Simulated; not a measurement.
# BeBH+ (doublet): trial inputs and their diagnosis

2 inputs are run for BeBH+ (doublet) as typed; the log has to tell whether the result can be used and what must change.

Method: the settings change from run to run; program: unnamed code, Gaussian basis.

37 further runs of the same task are left out: 14 for a known fault of the program, 1 for a mislabelled method, 9 that didn't finish, 13 set aside as unsound or not needed.

## (1) The geometry

The geometry is a PBE0/def2-TZVP stationary point (not a proven minimum) of the parent state, kept for this charge and spin.

3 atoms, charge 1, spin multiplicity 2.

Atoms are counted from 1 here; the program's logs count them from 0.

Bond lengths: B1–Be2 1.813 Å, B1–H3 1.189 Å. Angles: Be2–B1–H3 180.0°.

## (2) Input 1

in.yaml reads:

```yaml
crystal:
  periodic: [false, false, false]
  atoms:
    - {symbol: B, position_ang: [0.000000, 0.000000, 0.207806]}
    - {symbol: Be, position_ang: [0.000000, 0.000000, -1.605007]}
    - {symbol: H, position_ang: [0.000000, 0.000000, 1.397201]}
basis:
  gaussian: {orbitals: STO-3G}
total_charge: 1
magnetization: {spin_polarized: false, initial_magnetization: 1}
correlation: {active_space: {window: {electrons: 3, orbitals: 3}, states: [{multiplicity: 2, weights: [1, 1, 1, 1, 1, 1, 1, 1, 1, 1, 1, 1, 1, 1, 1, 1, 1, 1, 1, 1, 1, 1, 1, 1, 1, 1, 1, 1, 1, 1]}]}}
```

Run with:

```
$ dft run in.yaml --threads 1 --pin off --events-out ev --progress --plain --max-ram 2393MiB
```

Log:

```text
Functional definition: HF
  name "HF"
  cite "Fock, Z. Phys. 61, 126 (1930) doi:10.1007/BF01340294"
  parent pbe
  exchange = exact_x
  correlation = 0
166 factors; integrals over basis functions are off by at most 2.2e-7 eV
mean field evaluation 1: about -1059.8945 eV, gradient 1.1e1 eV
mean field evaluation 2: about -1059.8932 eV, gradient 1.1e1 eV
mean field evaluation 4: about -1061.5835 eV, gradient 6.0e-1 eV
mean field evaluation 8: about -1061.5860 eV, gradient 2.8e-6 eV
mean field evaluation 16: about -1060.8628 eV, gradient 7.0e-5 eV
mean field evaluation 32: about -1061.5023 eV, gradient 1.3e0 eV
mean field -1061.58599703 eV, -39.0125658219 hartree, gradient 1.1e-6 eV, S^2 0.750000; 7 other end points of the search recorded, 0 dependent functions left out
reference -1061.58599703 eV, -39.0125658219 hartree; 5, 4 occupied and 6, 7 virtual orbitals, 166 factors
Error: 30 states are sought, and the space of determinants holds 8 states of this symmetry and spin
```

It took 0.15 s on 1 thread of Intel Xeon at 2.70GHz, shared host.

**Diagnosis.** The run stopped with an error. The list of states asked for (weights, spin or count) can't be met. Fix: mend what the message names.

## (3) Input 2

in.yaml reads:

```yaml
crystal:
  periodic: [false, false, false]
  atoms:
    - {symbol: B, position_ang: [0.000000, 0.000000, 0.207806]}
    - {symbol: Be, position_ang: [0.000000, 0.000000, -1.605007]}
    - {symbol: H, position_ang: [0.000000, 0.000000, 1.397201]}
basis:
  gaussian: {orbitals: def2-mTZVP}
total_charge: 1
magnetization: {spin_polarized: false, initial_magnetization: 1}
correlation: {active_space: {window: {electrons: 11, orbitals: 14}}}
```

The command is unchanged.

Log:

```text
Functional definition: HF
  name "HF"
  cite "Fock, Z. Phys. 61, 126 (1930) doi:10.1007/BF01340294"
  parent pbe
  exchange = exact_x
  correlation = 0
356 factors; integrals over basis functions are off by at most 1.1e-3 eV
mean field evaluation 1: about -1073.3508 eV, gradient 1.3e1 eV
mean field evaluation 2: about -1073.3517 eV, gradient 1.3e1 eV
mean field evaluation 4: about -1074.3754 eV, gradient 1.4e0 eV
mean field evaluation 8: about -1074.4115 eV, gradient 6.5e-3 eV
mean field evaluation 16: about -1074.7638 eV, gradient 1.2e-2 eV
mean field evaluation 32: about -1074.4162 eV, gradient 3.4e-2 eV
mean field -1074.75914219 eV, -39.4966699778 hartree, gradient 2.6e-6 eV, S^2 0.750000; 6 other end points of the search recorded, 0 dependent functions left out
reference -1074.75914219 eV, -39.4966699778 hartree; 5, 4 occupied and 28, 29 virtual orbitals, 356 factors
Error: 11 electrons in 14 orbitals form no window around the highest filled level of the reference
```

Run time: 0.39 s. Hardware: 1 thread of Intel Xeon at 2.70GHz, shared host.

What is wrong: The run stopped with an error. The active window can't be built from these electrons and orbitals. Fix: choose counts that fit the spin, the electrons and the basis.

## (4) Summary

```csv
input,level,ended,cause,time
1,"CASSCF(3,3)/STO-3G",stopped by an error,"the list of states asked for (weights, spin or count) can't be met",0.15 s
2,"CASSCF(11,14)/def2-mTZVP",stopped by an error,the active window can't be built from these electrons and orbitals,0.39 s
```

2 stopped by an error.
